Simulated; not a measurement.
With DFT-LDA with PAW potentials, Li in the bcc (W type) structure (Im-3m) relaxes to a = 3.363 Å.

Electronic character: metallic (no gap).

An equation-of-state fit gives a bulk modulus of 15.1 GPa. The relaxed-ion elastic constants in GPa are C11 = 15.8, C12 = 14.6, C44 = 11.3.

Measured, for comparison: a (Å) 3.449 [static lattice; 0 K; as given in Gábor I. Csonka, John P. Perdew, Adrienn Ruzsinszky et al., Physical Review B (2009), arXiv:0903.4037] against 3.363; B₀ (GPa) 13.8 [static lattice; 0 K; as given in H. Levämäki, M. P. J. Punkkinen, K. Kokko et al., Physical Review B (2014), arXiv:1402.3671] against 15.1; C11 (GPa) 14.7 [temperature not stated; as given in arXiv:1601.06701] against 15.8. The calculation is for a static lattice.

The LDA relaxation kept the symmetry of its start. As this level gives no gap, shear constants depend on the k-mesh and smearing (Fermi–Dirac, 0.1 eV here).

Potentials: the earlier of the program's two PAW sets. The files were generated under PBE; for other functionals the program regenerates the frozen cores, and for LDA and PBEsol the local potential too.
